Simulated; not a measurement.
# CH2Al (quartet): one geometry, many settings at a displaced geometry (v2)

Aim: run CH2Al (quartet) at one geometry under a spread of methods and options, and see what each costs and gives.

The runs use an electronic-structure code, Gaussian basis; the settings change from run to run.

30 further runs of the same task are left out: 2 for a known fault of the program, 13 that didn't finish, 15 set aside as unsound or not needed.

## Step 1: What is computed

The geometry is a PBE0/def2-TZVP stationary point (not a proven minimum) with its atoms shifted at random (size 0.100 Å).

4 atoms, charge 0, spin multiplicity 4.

Atoms are counted from 1 here; the program's logs count them from 0.

Bond lengths: Al1–C2 1.920 Å, Al1–H3 1.563 Å, Al1–H4 1.661 Å. Angles: C2–Al1–H3 117.5°, C2–Al1–H4 117.2°, H3–Al1–H4 124.6°.

## Step 2: BCCD on UHF/STO-3G

in.yaml

```yaml
crystal:
  periodic: [false, false, false]
  atoms:
    - {symbol: Al, position_ang: [0.050585, 0.000088, 0.523624]}
    - {symbol: C, position_ang: [-0.114289, 0.008462, -1.389645]}
    - {symbol: H, position_ang: [-0.037669, 1.375036, 1.262013]}
    - {symbol: H, position_ang: [0.045440, -1.478229, 1.280226]}
basis:
  gaussian: {orbitals: STO-3G, point_charges: [{charge: -1.00, position_ang: [3.282, -0.780, -0.400]}]}
magnetization: {spin_polarized: true, initial_magnetization: 3}
correlation: {method: bccd, electrons: outside_noble_gas}
scf: {lower_state_search: light}
```

Command:

```sh
$ dft run in.yaml --threads 1 --pin off --events-out ev --progress --plain --max-ram 2393MiB
```

Output:

```text
Functional definition: HF
  name "HF"
  cite "Fock, Z. Phys. 61, 126 (1930) doi:10.1007/BF01340294"
  parent pbe
  exchange = exact_x
  correlation = 0
181 factors; integrals over basis functions are off by at most 2.6e-5 eV
mean field evaluation 1: about -7547.4439 eV, gradient 1.1e1 eV
mean field evaluation 2: about -7547.4496 eV, gradient 1.1e1 eV
mean field evaluation 4: about -7549.1958 eV, gradient 2.1e0 eV
mean field evaluation 8: about -7549.3436 eV, gradient 8.7e-3 eV
mean field -7549.34360609 eV, -277.4332603950 hartree, gradient 8.7e-6 eV, S^2 3.753354; 0 other end points of the search recorded, 0 dependent functions left out
6 core orbitals not correlated: weight in the atoms' cores, before any rotation towards them, 0.999 or more for the frozen orbitals, at most 0.001 for the correlated occupied ones
reference -7549.34360609 eV, -277.4332603950 hartree; 6, 3 occupied and 4, 7 virtual orbitals, 181 factors
second order -1.01958267 eV of doubles, -0.00000000 eV of singles
cycle   1  -1.34248275 eV  change   -3.2e-1 eV  update   5.5e-2
cycle   2  -1.54288596 eV  change   -2.0e-1 eV  update   2.4e-2
cycle   3  -1.55216408 eV  change   -9.3e-3 eV  update   6.4e-3
cycle   4  -1.55294605 eV  change   -7.8e-4 eV  update   2.7e-3
cycle   5  -1.55325541 eV  change   -3.1e-4 eV  update   7.6e-4
cycle   6  -1.55277149 eV  change    4.8e-4 eV  update   2.3e-4
cycle   7  -1.55288878 eV  change   -1.2e-4 eV  update   7.5e-5
cycle   8  -1.55287828 eV  change    1.0e-5 eV  update   3.4e-5
cycle   9  -1.55285661 eV  change    2.2e-5 eV  update   1.4e-5
cycle  10  -1.55286536 eV  change   -8.7e-6 eV  update   5.6e-6
Total energy: -7550.89647145 eV, -277.4903271444 hartree
```

Run time: 0.67 s. Hardware: 1 thread of Intel Xeon at 2.50GHz, shared host.

From the report: ⟨S²⟩ of the determinant 3.753 (pure quartet: 3.75); correlation -1.5529 eV; largest double amplitude 0.06.

## Step 3: CCSD/cc-pVDZ

in.yaml

```yaml
crystal:
  periodic: [false, false, false]
  atoms:
    - {symbol: Al, position_ang: [0.050585, 0.000088, 0.523624]}
    - {symbol: C, position_ang: [-0.114289, 0.008462, -1.389645]}
    - {symbol: H, position_ang: [-0.037669, 1.375036, 1.262013]}
    - {symbol: H, position_ang: [0.045440, -1.478229, 1.280226]}
basis:
  gaussian: {orbitals: cc-pVDZ}
magnetization: {spin_polarized: true, initial_magnetization: 3}
hamiltonian: {xc: {name: B3LYP}}
correlation: {method: ccsd, electrons: outside_noble_gas}
scf: {lower_state_search: off}
```

Same command.

Output:

```text
Functional definition: B3LYP
  name "B3LYP"
  cite "Stephens, Devlin, Chabalowski & Frisch, J. Phys. Chem. 98, 11623 (1994) doi:10.1021/j100096a001"
  cite "Becke, Phys. Rev. A 38, 3098 (1988) doi:10.1103/PhysRevA.38.3098"
  cite "Lee, Yang & Parr, Phys. Rev. B 37, 785 (1988) doi:10.1103/PhysRevB.37.785"
  cite "Vosko, Wilk & Nusair, Can. J. Phys. 58, 1200 (1980) doi:10.1139/p80-159"
  parameter a0 = 0.2
  parameter ax = 0.72
  parameter ac = 0.81
  exchange = (1 - a0 - ax)*slater_x + ax*b88_x + a0*exact_x
  correlation = (1 - ac)*vwn_rpa_c + ac*lyp_c
these checks for a lower state are left out or cut short: stability, starts, cluster_reference, orbital_swaps, neighbouring_geometries, increment
399 factors; integrals over basis functions are off by at most 9.5e-4 eV
mean field evaluation 1: about -7660.0423 eV, gradient 1.2e1 eV
mean field evaluation 2: about -7660.0858 eV, gradient 1.2e1 eV
mean field evaluation 4: about -7661.0408 eV, gradient 1.9e0 eV
mean field evaluation 8: about -7661.0797 eV, gradient 6.7e-2 eV
mean field evaluation 16: about -7661.0798 eV, gradient 1.4e-4 eV
mean field -7661.07980239 eV, -281.5394898716 hartree, gradient 7.3e-6 eV, S^2 3.752851; 0 other end points of the search recorded, 0 dependent functions left out
6 core orbitals not correlated: weight in the atoms' cores, before any rotation towards them, 1.000 or more for the frozen orbitals, at most 0.000 for the correlated occupied ones
reference -7640.78293872 eV, -280.7935938892 hartree; 6, 3 occupied and 30, 33 virtual orbitals, 399 factors
second order -3.60129737 eV of doubles, -0.19302972 eV of singles
cycle   1  -4.37559688 eV  change   -5.8e-1 eV  update   5.6e-2
cycle   2  -4.56381788 eV  change   -1.9e-1 eV  update   1.8e-2
cycle   3  -4.58899576 eV  change   -2.5e-2 eV  update   5.5e-3
cycle   4  -4.59106495 eV  change   -2.1e-3 eV  update   2.3e-3
cycle   5  -4.59125357 eV  change   -1.9e-4 eV  update   7.2e-4
cycle   6  -4.59131402 eV  change   -6.0e-5 eV  update   2.5e-4
cycle   7  -4.59135664 eV  change   -4.3e-5 eV  update   9.8e-5
cycle   8  -4.59138115 eV  change   -2.5e-5 eV  update   3.2e-5
cycle   9  -4.59137339 eV  change    7.8e-6 eV  update   1.1e-5
cycle  10  -4.59137353 eV  change   -1.4e-7 eV  update   4.9e-6
Total energy: -7645.37431225 eV, -280.9623237542 hartree
Checks for a lower state left out: stability, starts, cluster_reference, orbital_swaps, neighbouring_geometries, increment
```

Run time: 2.9 s. Hardware: 1 thread of Intel Xeon at 2.50GHz, shared host.

From the report: ⟨S²⟩ of the determinant 3.753 (pure quartet: 3.75); correlation -4.5914 eV; T1 0.024; largest double amplitude 0.03. The orbitals are Kohn-Sham ones, so correlation energy and T1 don't compare with those on Hartree-Fock orbitals.

## Step 4: CCSDT(Q)/STO-3G

in.yaml, as its differences from that of step 3:

```diff
@@ -8,6 +8,6 @@
 basis:
-  gaussian: {orbitals: cc-pVDZ}
+  gaussian: {orbitals: STO-3G}
 magnetization: {spin_polarized: true, initial_magnetization: 3}
-hamiltonian: {xc: {name: B3LYP}}
-correlation: {method: ccsd, electrons: outside_noble_gas}
+hamiltonian: {xc: {name: PBE0}}
+correlation: {method: ccsdt_q, electrons: outside_noble_gas}
 scf: {lower_state_search: off}
```

Same command.

Output:

```text
Functional definition: PBE0
  name "PBE0"
  cite "Adamo & Barone, J. Chem. Phys. 110, 6158 (1999) doi:10.1063/1.478522"
  cite "Perdew, Burke & Ernzerhof, Phys. Rev. Lett. 77, 3865 (1996) doi:10.1103/PhysRevLett.77.3865"
  parent pbe
  parameter a = 0.25
  parameter kappa = 0.804
  parameter beta = 0.06672455060314922
  exchange = (1 - a)*pbe_x(kappa = kappa, mu = beta*pi^2/3) + a*exact_x
  correlation = pbe_c(beta = beta)
these checks for a lower state are left out or cut short: stability, starts, cluster_reference, orbital_swaps, neighbouring_geometries, increment
265 factors; integrals over basis functions are off by at most 2.6e-8 eV
mean field evaluation 1: about -7561.0977 eV, gradient 1.4e1 eV
mean field evaluation 2: about -7561.0797 eV, gradient 1.4e1 eV
mean field evaluation 4: about -7562.9000 eV, gradient 1.2e0 eV
mean field evaluation 8: about -7562.9256 eV, gradient 1.7e-2 eV
mean field -7562.92562430 eV, -277.9323903580 hartree, gradient 9.0e-6 eV, S^2 3.750833; 0 other end points of the search recorded, 0 dependent functions left out
6 core orbitals not correlated: weight in the atoms' cores, before any rotation towards them, 0.999 or more for the frozen orbitals, at most 0.001 for the correlated occupied ones
reference -7548.49697995 eV, -277.4021474580 hartree; 6, 3 occupied and 4, 7 virtual orbitals, 265 factors
second order -1.19150687 eV of doubles, -0.16077861 eV of singles
cycle   1  -1.64280386 eV  change   -3.0e-1 eV  update   5.9e-2
cycle   2  -1.86530218 eV  change   -2.2e-1 eV  update   2.6e-2
cycle   3  -1.89817327 eV  change   -3.3e-2 eV  update   8.4e-3
cycle   4  -1.90194390 eV  change   -3.8e-3 eV  update   3.1e-3
cycle   5  -1.90323025 eV  change   -1.3e-3 eV  update   1.1e-3
cycle   6  -1.90335674 eV  change   -1.3e-4 eV  update   5.2e-4
cycle   7  -1.90321506 eV  change    1.4e-4 eV  update   1.8e-4
cycle   8  -1.90325761 eV  change   -4.3e-5 eV  update   7.0e-5
cycle   9  -1.90328325 eV  change   -2.6e-5 eV  update   3.2e-5
cycle  10  -1.90326776 eV  change    1.5e-5 eV  update   1.4e-5
cycle  11  -1.90326560 eV  change    2.2e-6 eV  update   6.8e-6
cycle  12  -1.90326398 eV  change    1.6e-6 eV  update   3.0e-6
cycle  13  -1.90326577 eV  change   -1.8e-6 eV  update   1.2e-6
cycle  14  -1.90326622 eV  change   -4.4e-7 eV  update   5.2e-7
perturbative correction -0.00071345 eV, -0.0000262190 hartree
Total energy: -7550.40095961 eV, -277.4721174203 hartree
Checks for a lower state left out: stability, starts, cluster_reference, orbital_swaps, neighbouring_geometries, increment
```

Run time: 2 s. Hardware: 1 thread of Intel Xeon at 2.50GHz, shared host.

From the report: ⟨S²⟩ of the determinant 3.751 (pure quartet: 3.75); correlation -1.9040 eV; T1 0.025; largest double amplitude 0.05. The orbitals are Kohn-Sham ones, so correlation energy and T1 don't compare with those on Hartree-Fock orbitals.

## Step 5: CASSCF(11,8)/6-31G*

in.yaml

```yaml
crystal:
  periodic: [false, false, false]
  atoms:
    - {symbol: Al, position_ang: [0.050585, 0.000088, 0.523624]}
    - {symbol: C, position_ang: [-0.114289, 0.008462, -1.389645]}
    - {symbol: H, position_ang: [-0.037669, 1.375036, 1.262013]}
    - {symbol: H, position_ang: [0.045440, -1.478229, 1.280226]}
basis:
  gaussian: {orbitals: "6-31G*", point_charges: [{charge: -0.50, position_ang: [3.085, -0.514, 0.951]}]}
magnetization: {spin_polarized: false, initial_magnetization: 3}
correlation: {active_space: {window: {electrons: 11, orbitals: 8}}}
scf: {lower_state_search: off}
```

Launched as before.

Output:

```text
Functional definition: HF
  name "HF"
  cite "Fock, Z. Phys. 61, 126 (1930) doi:10.1007/BF01340294"
  parent pbe
  exchange = exact_x
  correlation = 0
these checks for a lower state are left out or cut short: stability, starts, cluster_reference, orbital_swaps, neighbouring_geometries, increment
371 factors; integrals over basis functions are off by at most 1.0e-3 eV
mean field evaluation 1: about -7639.4803 eV, gradient 9.9e0 eV
mean field evaluation 2: about -7639.4975 eV, gradient 9.9e0 eV
mean field evaluation 4: about -7641.0268 eV, gradient 1.5e0 eV
mean field evaluation 8: about -7641.0942 eV, gradient 3.1e-1 eV
mean field -7641.09628440 eV, -280.8051091305 hartree, gradient 3.2e-6 eV, S^2 3.750000; 0 other end points of the search recorded, 0 dependent functions left out
reference -7641.09628440 eV, -280.8051091305 hartree; 12, 9 occupied and 26, 29 virtual orbitals, 371 factors
state -7641.39608730 eV, -280.8161266840 hartree
Total energy: -7641.39608730 eV, -280.8161266840 hartree
Checks for a lower state left out: stability, starts, cluster_reference, orbital_swaps, neighbouring_geometries, increment
```

It took 4.4 s on 1 thread of Intel Xeon at 2.50GHz, shared host.

From the report: 560 determinants; active occupations 2.00, 2.00, 2.00, 1.99, 1.00, 1.00, 1.00, 0.01.

## Step 6: CCSDT(Q)/B on UHF/6-31G

in.yaml

```yaml
crystal:
  periodic: [false, false, false]
  atoms:
    - {symbol: Al, position_ang: [0.050585, 0.000088, 0.523624]}
    - {symbol: C, position_ang: [-0.114289, 0.008462, -1.389645]}
    - {symbol: H, position_ang: [-0.037669, 1.375036, 1.262013]}
    - {symbol: H, position_ang: [0.045440, -1.478229, 1.280226]}
basis:
  gaussian: {orbitals: 6-31G}
magnetization: {spin_polarized: true, initial_magnetization: 3}
correlation: {method: ccsdt_q_b, electrons: all, diis_vectors: 1}
```

The command is unchanged.

Output:

```text
Functional definition: HF
  name "HF"
  cite "Fock, Z. Phys. 61, 126 (1930) doi:10.1007/BF01340294"
  parent pbe
  exchange = exact_x
  correlation = 0
578 factors; integrals over basis functions are off by at most 1.9e-7 eV
mean field evaluation 1: about -7638.5448 eV, gradient 7.7e0 eV
mean field evaluation 2: about -7638.5488 eV, gradient 7.7e0 eV
mean field evaluation 4: about -7639.7467 eV, gradient 1.5e0 eV
mean field evaluation 8: about -7639.8252 eV, gradient 1.8e-3 eV
mean field evaluation 16: about -7639.8201 eV, gradient 2.0e-1 eV
mean field -7639.82523897 eV, -280.7583990727 hartree, gradient 4.7e-6 eV, S^2 3.754776; 0 other end points of the search recorded, 0 dependent functions left out
reference -7639.82523897 eV, -280.7583990727 hartree; 12, 9 occupied and 14, 17 virtual orbitals, 578 factors
second order -1.84949949 eV of doubles, -0.00000000 eV of singles
cycle   1  -2.24591811 eV  change   -4.0e-1 eV  update   6.1e-2
cycle   2  -2.49151777 eV  change   -2.5e-1 eV  update   3.0e-2
cycle   3  -2.52447084 eV  change   -3.3e-2 eV  update   1.3e-2
cycle   4  -2.53887397 eV  change   -1.4e-2 eV  update   6.7e-3
cycle   5  -2.53886757 eV  change    6.4e-6 eV  update   3.8e-3
cycle   6  -2.54023261 eV  change   -1.4e-3 eV  update   1.8e-3
cycle   7  -2.53948349 eV  change    7.5e-4 eV  update   1.1e-3
cycle   8  -2.53984597 eV  change   -3.6e-4 eV  update   6.7e-4
cycle   9  -2.53982970 eV  change    1.6e-5 eV  update   4.6e-4
cycle  10  -2.54013511 eV  change   -3.1e-4 eV  update   2.8e-4
cycle  11  -2.54020050 eV  change   -6.5e-5 eV  update   1.8e-4
cycle  12  -2.54032820 eV  change   -1.3e-4 eV  update   1.1e-4
cycle  13  -2.54036407 eV  change   -3.6e-5 eV  update   7.9e-5
cycle  14  -2.54042139 eV  change   -5.7e-5 eV  update   5.3e-5
cycle  15  -2.54044204 eV  change   -2.1e-5 eV  update   3.7e-5
cycle  16  -2.54046490 eV  change   -2.3e-5 eV  update   2.3e-5
cycle  17  -2.54047148 eV  change   -6.6e-6 eV  update   1.6e-5
cycle  18  -2.54048059 eV  change   -9.1e-6 eV  update   1.1e-5
cycle  19  -2.54048488 eV  change   -4.3e-6 eV  update   7.8e-6
cycle  20  -2.54048951 eV  change   -4.6e-6 eV  update   5.2e-6
cycle  21  -2.54049114 eV  change   -1.6e-6 eV  update   3.6e-6
cycle  22  -2.54049287 eV  change   -1.7e-6 eV  update   2.4e-6
cycle  23  -2.54049370 eV  change   -8.3e-7 eV  update   1.7e-6
cycle  24  -2.54049464 eV  change   -9.4e-7 eV  update   1.2e-6
perturbative correction -0.00237190 eV, -0.0000871656 hartree
Total energy: -7642.36810551 eV, -280.8518476944 hartree
```

Run time: 74 s. Hardware: 1 thread of Intel Xeon at 2.50GHz, shared host; peak memory 0.49 GiB.

From the report: ⟨S²⟩ of the determinant 3.755 (pure quartet: 3.75); correlation -2.5429 eV; T1 0.013; largest double amplitude 0.04.

## Step 7: The runs in one table

Where basis and cores are those of an earlier UCCSDT(Q)/cc-pVDZ run (-7645.5549 eV), and the state is the same kind, the miss against it is given.

```
                                      level         correlated  functions  energy (eV)  from UCCSDT(Q) (meV)    time
 BCCD on UHF/STO-3G (beside a point charge)  outside noble gas         16   -7550.8965                        0.67 s
           CCSD/cc-pVDZ (on B3LYP orbitals)  outside noble gas         42   -7645.3743                 180.6   2.9 s
         CCSDT(Q)/STO-3G (on PBE0 orbitals)  outside noble gas         16   -7550.4010                           2 s
CASSCF(11,8)/6-31G* (beside a point charge)                            38   -7641.3961                         4.4 s
                    CCSDT(Q)/B on UHF/6-31G                all         26   -7642.3681                          74 s
```

## Step 8: What came out

| quantity | value |
| --- | --- |
| runs | 5 |
| quickest | BCCD on UHF/STO-3G (beside a point charge), 0.67 s |
| slowest | CCSDT(Q)/B on UHF/6-31G, 74 s |

In words: Total energies in different bases, with other cores or another treatment of relativity can't be set against each other. CCSDT(Q)/B on UHF/6-31G took 111 times as long as BCCD on UHF/STO-3G (beside a point charge); the jobs differ in more than the method. Cores frozen from Kohn-Sham orbitals shift the total energy.
